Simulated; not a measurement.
Formation enthalpy of some layered and molecular crystals

Method: rVV10 (PAW). References are measured values at room or unstated temperature, uncorrected, so that the deviations hold thermal and zero-point effects besides the level's error. The table is a random draw of 8 from 9 solids with such references.

Values in eV/atom.

```csv
solid,reference,rVV10,deviation (eV/atom)
1T (CdI2-type) SnSe₂,-0.43,-0.312,+0.118
1T (CdI2-type) TiS₂,-1.41,-1.351,+0.059
litharge PbO,-1.137,-1.232,-0.095
1T (CdI2-type) MgI₂,-1.268,-1.053,+0.215
1T (CdI2-type) PbI₂,-0.606,-0.639,-0.033
1T (CdI2-type) SnS₂,-0.53,-0.412,+0.118
1T (CdI2-type) ZrS₂,-1.96,-1.610,+0.350
tetradymite Bi₂Se₃,-0.291†,-0.385,-0.094
```

Over these 8 solids the mean deviation is +0.080 eV/atom, the mean absolute deviation 0.135 eV/atom (median 0.106 eV/atom), and the worst case 1T (CdI2-type) ZrS2 at +0.350 eV/atom; the value is above the reference in 5 of 8 cases. Over all 9 the mean deviation is +0.063 eV/atom and the mean absolute deviation 0.128 eV/atom (median 0.095 eV/atom).

Spin–orbit coupling is left out, also for the solids with elements from indium on (1T (CdI2-type) SnSe2, litharge PbO, 1T (CdI2-type) MgI2, 1T (CdI2-type) PbI2, 1T (CdI2-type) SnS2, tetradymite Bi2Se3); its size isn't shown.

† marks references with one source in our tables, § those from which another value on file, of any temperature, differs by over 15 %.

Differences are worked out from the printed values.

The solid named is at each level's own relaxed cell; a reference phase can be a single point on another level's cell. The program's density-functional and Hartree–Fock values are scalar-relativistic unless marked +SOC, with PAW data made under PBE.

Not in this set, of the layered and molecular crystals with a reference value in our tables and a result at some level: 9 for no value at rVV10 (not run, a failed fit, an unstable or unbound cell, or a value held back for tests); 3 for a run that failed a test (rVV10) (1T (CdI2-type) PtS2, 1T (CdI2-type) TiBr2, 2H WS2); 2 for a doubt noted on the run at rVV10 (hexagonal BN, 1T (CdI2-type) CoBr2); 2 for a reference of another kind, counted apart (NaHCO3 (P2₁/c, No. 14), litharge SnO); 1 for sources at odds (2H MoS2). These can be a level's worst cases. At least 3 more with a reference value are held back for tests.

References as tabulated in Zhang et al. (2018), doi:10.1038/s41524-018-0065-z; Wang et al. (2021), doi:10.1038/s41598-021-94550-5; Friedrich et al. (2018), arXiv:1811.08952; NASA TM-4513.
